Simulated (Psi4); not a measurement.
**C2H3ClO (acetyl chloride): M06-2X/cc-pVDZ**

Aim: a single-point energy of C2H3ClO (acetyl chloride). 

Program for the calculation: Psi4 1.11.

7 further runs of the same task are left out: 4 that didn't finish, 3 set aside as unsound or not needed.

**1. Starting point**

C2H3ClO: 7 atoms, total charge 0, spin state singlet. As SMILES, `CC(=O)Cl`. Geometry: relaxed at PBE0-D4/def2-TZVP.

Bond lengths: C1–C2 1.491 Å, C2–O3 1.179 Å, C2–Cl4 1.794 Å, C1–H5 1.089 Å, C1–H6 1.091 Å, C1–H7 1.091 Å. Angles: C1–C2–O3 127.8°, C1–C2–Cl4 111.8°, O3–C2–Cl4 120.4°, C2–C1–H5 109.4°, C2–C1–H6 109.4°, C2–C1–H7 109.4°, H5–C1–H6 110.6°, H5–C1–H7 110.6°, H6–C1–H7 107.3°.

**2. The energy at M06-2X/cc-pVDZ**

Contents of calc.py:

```python
import psi4

psi4.set_memory(2200000000)
psi4.set_num_threads(1)
psi4.core.set_output_file('psi4.out', False)

molecule = psi4.geometry("""
C      0.27346227     1.26001269     0.20541323
C      0.03265447    -1.54188424     0.04072360
O      1.28792394    -3.08191654     1.04887359
Cl    -2.52673390    -2.46953189    -1.97859994
H      1.83927044     1.74091019     1.45019473
H     -1.48993567     2.05974478     0.91472193
H      0.58337735     2.03268391    -1.68134602
units bohr
symmetry c1
no_reorient
no_com
""")

psi4.set_options({
    'basis': 'cc-pVDZ',
    'reference': 'rks',
    'puream': True,
    'e_convergence': 1e-09,
    'd_convergence': 1e-08,
    'scf_type': 'pk',
    'dft_radial_points': 99,
    'dft_spherical_points': 590,
})

result, w = psi4.energy("M06-2X", molecule=molecule, return_wfn=True)
print(f'total energy {result:.8f} hartree = {result * 27.211386:.5f} eV')
```

Run with:

```sh
$ python calc.py
```

What values should one expect? Wanted: total energy; dipole moment; HOMO energy; LUMO energy; HOMO–LUMO gap.

Answer, from the run:

Level: M06-2X/cc-pVDZ.

| quantity | value |
| --- | --- |
| total energy | -613.37973 Eh |
| dipole moment | 2.75 D |
| HOMO energy | -9.85 eV |
| LUMO energy | 0.36 eV |
| HOMO–LUMO gap | 10.21 eV |

In words: Experiment gives 2.72 D for the dipole moment (NIST CCCBDB), so the computed value is 0.03 D (1.3 %) too high.

**Sources of the measured values.**

NIST CCCBDB quotes, for the gas: dipole moment 2.72 D.

Run time: the Psi4 run behind this (7 atoms in its input) took 85 s of wall time on one thread of Intel Xeon at 2.5 GHz (Skylake/Cascade Lake). The host was shared with other jobs, which can slow a run.
